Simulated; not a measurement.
Question: Li$_{2}$O (anti-fluorite, Fm-3m) is relaxed with PBE in a plane-wave PAW code. What lattice parameters of the conventional cell result?

Answer: a = 4.626 Å.

Question: Is it a metal or does it have a gap at this level?

Answer: A gap of 4.98 eV, indirect.

Measured, for comparison: gap (eV) 8.00 [temperature not stated; as given in arXiv:1807.05623] against 4.98; a (Å) 4.573 [0 K or low temperature; as given in Alok Shukla, Michael Dolg, Peter Fulde et al., The Journal of Chemical Physics (1998), arXiv:cond-mat/9803380] against 4.626. The calculation is for a static lattice.

Symmetry was held in the PBE relaxation.

Potentials: the later of the program's two PAW sets.
